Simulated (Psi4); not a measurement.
# HF/def2-SVP (density fitting with cc-pvtz-jkfit, sweep point 4) run of H2S (hydrogen sulfide)

What is the vertical ionisation energy of H2S (hydrogen sulfide) at HF/def2-SVP (density fitting with cc-pvtz-jkfit, sweep point 4)? Input form: a Python script.

The results are computed with Psi4 1.11.

2 further runs of the same task are left out: 2 set aside as unsound or not needed.

**Experimental background.**

For the gas, Raman spectroscopy puts the symmetric stretch ν₁ at 2602 cm⁻¹ at room temperature, in a natural fluid inclusion that also holds CH₄, CO₂ and N₂ [3]. Infrared absorption of H₂S diluted in SF₆ has its characteristic peak at 2625 cm⁻¹ [2]. The first is assigned to ν₁ but lies roughly 10 cm⁻¹ below the value of the isolated molecule, as expected for a dense gas mixture. The second is a maximum within the rotational structure, not a band origin, and does not separate the symmetric from the antisymmetric stretch.

In ice at 10 K, H₂S formed from SO₂ and H atoms absorbs at 2559 cm⁻¹ [1]. A small band at 1860 cm⁻¹ in the deuterium experiment is assigned to the D–S stretch of solid D₂S [1]. Both belong to molecules with neighbours, which lower the stretching frequency, so the gas values suit a free-molecule calculation better. Harmonic S–H frequencies should be expected roughly 4% above the measured fundamentals.

Photofragment excitation of jet-cooled H₂S in argon gives a single rovibronic line, 0₀₀–1₁₀ (upper–lower), at 71877.7 cm⁻¹, and a feature dominated by 1₁₀–0₀₀ at 71916.5 cm⁻¹ [4]. The rotationless band origin lies between them. These lines test energy differences between specific levels, not a vertical excitation energy.

Sources

[1] "Chemical pathways of SO2 with hydrogen atoms on interstellar ice analogues" (2024, arXiv:2411.09129)
[2] "Electrochemical and Infrared Absorption Spectroscopy Detection of SF6 Decomposition Products" (2017, doi:10.3390/s17112627)
[3] "Phase transitions in natural C-O-H-N-S fluid inclusions - implications for gas mixtures and the behavior of solid H2S at low temperatures" (2021, doi:10.1038/s41467-021-27269-6)
[4] "Rotational and nuclear-spin level dependent photodissociation dynamics of H2S" (2021, doi:10.1038/s41467-021-24782-6)

The runs below aren't set against these values.

## (1) Starting point

H2S has 3 atoms, charge 0, and is taken as a singlet. SMILES: `S`. The shape is that of a PBE0-D4/def2-TZVP optimisation.

Bond lengths: S1–H2 1.341 Å, S1–H3 1.341 Å. Angles: H2–S1–H3 92.3°.

## (2) A single-point energy at HF/def2-SVP (density fitting with cc-pvtz-jkfit, sweep point 4)

File job.py:

```python
import psi4

psi4.set_memory('1600 MB')
psi4.set_num_threads(1)
psi4.set_output_file('output.dat', False)

mol = psi4.geometry("""
0 1
S      0.495500    -0.280600     0.243900
H      0.097900     0.997700     0.162400
H     -0.593400    -0.717100    -0.406300
symmetry c1
""")

psi4.set_options({
    'puream': True,
    'scf_type': 'df',
    'df_basis_scf': 'cc-pvtz-jkfit',
})

result, w = psi4.energy('scf/def2-SVP', return_wfn=True)
print(f'total energy {result:.8f} hartree = {result * 27.211386:.5f} eV')
for k, v in sorted(psi4.core.scalar_variables().items()):
    print(f'{k:45s} {v:18.10f}')
```

Run with:

```console
$ python job.py
```

output.dat:

```text
[...]
  Running in c1 symmetry.
[...]
  Nuclear repulsion =   12.899079478906824
[...]
  Multiplicity = 1
[...]
  Nalpha       = 9
  Nbeta        = 9
[...]
    Number of basis functions: 28
[...]
   @DF-RHF iter   1:  -398.53568340079454   -2.29257e-01   6.68967e-03 ADIIS/DIIS
[...]
   @DF-RHF iter   7:  -398.56703295760576   -4.85466e-09   3.09766e-07 DIIS
[...]
    Orbital Energies [Eh]
    ---------------------
    Doubly Occupied:
       1A    -91.924506     2A     -8.958685     3A     -6.646714
       4A     -6.645620     5A     -6.643227     6A     -0.972752
       7A     -0.582898     8A     -0.492768     9A     -0.378493
[...]
  @DF-RHF Final Energy:  -398.56703295760576
   => Energetics <=
    Nuclear Repulsion Energy =             12.8990794789068239
    One-Electron Energy =                -576.4409109038508632
    Two-Electron Energy =                 164.9747984673382177
    Total Energy =                       -398.5670329576057611
[...]
 Multipole Moments:
 ------------------------------------------------------------------------------------
     Multipole            Electronic (a.u.)      Nuclear  (a.u.)        Total (a.u.)
 ------------------------------------------------------------------------------------
 L = 1.  Multiply by 2.5417464519 to convert [e a0] to [Debye]
 Dipole X            :          0.9905538           -1.4581145           -0.4675607
 Dipole Y            :         -0.5061007            0.7450325            0.2389317
 Dipole Z            :          0.0000000            0.0000000            0.0000000
 Magnitude           :                                                    0.5250727
[...]
```

The script printed:

```text
total energy -398.56703296 hartree = -10845.56138 eV
CURRENT ENERGY                                   -398.5670329576
CURRENT REFERENCE ENERGY                         -398.5670329576
DD SOLVATION ENERGY                                 0.0000000000
HF KINETIC ENERGY                                 398.4738959673
HF POTENTIAL ENERGY                              -797.0409289249
HF TOTAL ENERGY                                  -398.5670329576
HF VIRIAL RATIO                                     2.0002337342
NUCLEAR REPULSION ENERGY                           12.8990794789
ONE-ELECTRON ENERGY                              -576.4409109039
PCM POLARIZATION ENERGY                             0.0000000000
PE ENERGY                                           0.0000000000
SCF ITERATION ENERGY                             -398.5670329576
SCF ITERATIONS                                      7.0000000000
SCF TOTAL ENERGY                                 -398.5670329576
TWO-ELECTRON ENERGY                               164.9747984673
```

Wall time 1.5 s (1 thread of Intel Xeon Platinum 8488C (Sapphire Rapids), shared host); peak memory 0.18 GiB.

## (3) The doublet cation

File job.py:

```python
import psi4

psi4.set_memory(1600000000)
psi4.set_num_threads(1)
psi4.core.set_output_file('run.log', False)

mol = psi4.geometry("""
1 2
S      0.495500    -0.280600     0.243900
H      0.097900     0.997700     0.162400
H     -0.593400    -0.717100    -0.406300
units angstrom
symmetry c1
""")

psi4.set_options({
    'basis': 'def2-SVP',
    'reference': 'uhf',
    'puream': True,
    'scf_type': 'df',
    'df_basis_scf': 'cc-pvtz-jkfit',
    'maxiter': 150,
})

E = psi4.energy("scf")
print(f'scf energy: {E:.10f} Eh')
```

Run with:

```console
$ python job.py
```

run.log:

```text
[...]
  Running in c1 symmetry.
[...]
  Nuclear repulsion =   12.899079478906824
[...]
  Multiplicity = 2
[...]
  Nalpha       = 9
  Nbeta        = 8
[...]
    Number of basis functions: 28
[...]
   @DF-UHF iter   1:  -398.18878197801951    1.17645e-01   7.59328e-03 DIIS/ADIIS
[...]
   @DF-UHF iter   9:  -398.22873538375580   -1.34648e-08   3.95390e-07 DIIS
[...]
   @S^2 Observed:                7.611729818E-01
[...]
    Orbital Energies [Eh]
    ---------------------
    Alpha Occupied:
       1A    -92.335861     2A     -9.368102     3A     -7.069801
       4A     -7.050789     5A     -7.049024     6A     -1.371000
       7A     -0.926102     8A     -0.847242     9A     -0.806869
    Alpha Virtual:
      10A     -0.109629    11A     -0.100143    12A      0.199061
      13A      0.236079    14A      0.314931    15A      0.453196
      16A      0.455167    17A      0.465241    18A      0.548209
      19A      0.639128    20A      0.677816    21A      0.852216
      22A      0.979805    23A      1.436102    24A      1.450177
      25A      1.555923    26A      1.639772    27A      2.149799
[...]
  @DF-UHF Final Energy:  -398.22873538375580
   => Energetics <=
    Nuclear Repulsion Energy =             12.8990794789068239
    One-Electron Energy =                -569.6183396756591719
    Two-Electron Energy =                 158.4905248129964548
    Total Energy =                       -398.2287353837558612
  UHF NO Occupations:
  HONO-2 :    7  A 1.9992451
  HONO-1 :    8  A 1.9954016
[...]
 Multipole Moments:
 ------------------------------------------------------------------------------------
     Multipole            Electronic (a.u.)      Nuclear  (a.u.)        Total (a.u.)
 ------------------------------------------------------------------------------------
 L = 1.  Multiply by 2.5417464519 to convert [e a0] to [Debye]
 Dipole X            :          0.7761668           -1.4581145           -0.6819477
 Dipole Y            :         -0.3965962            0.7450325            0.3484362
 Dipole Z            :          0.0000000            0.0000000            0.0000000
 Magnitude           :                                                    0.7658071
[...]
```

On the terminal:

```text
scf energy: -398.2287353838 Eh
```

It took 1.9 s on 1 thread of Intel Xeon Platinum 8488C (Sapphire Rapids), shared host; peak memory 0.18 GiB.

## (4) What came out

Level: HF/def2-SVP (density fitting with cc-pvtz-jkfit, sweep point 4).

| quantity | value |
| --- | --- |
| singlet H2S: total energy | -398.56703 Eh |
| singlet H2S: dipole moment | 1.33 D |
| singlet H2S: HOMO energy | -10.30 eV |
| singlet H2S: LUMO energy | 4.67 eV |
| singlet H2S: HOMO–LUMO gap | 14.97 eV |
| doublet cation: total energy | -398.22874 Eh |
| doublet cation: HOMO energy (highest over α and β) | -21.96 eV |
| doublet cation: LUMO energy (lowest over α and β) | -8.21 eV |
| doublet cation: ⟨S²⟩ | 0.761 |
| vertical ionisation energy (to the doublet cation) | 9.206 eV |

Removing an electron at fixed nuclei costs 9.21 eV (212 kcal/mol). −ε(HOMO) before ionisation, 10.30 eV, is 1.09 eV above this ionisation energy.
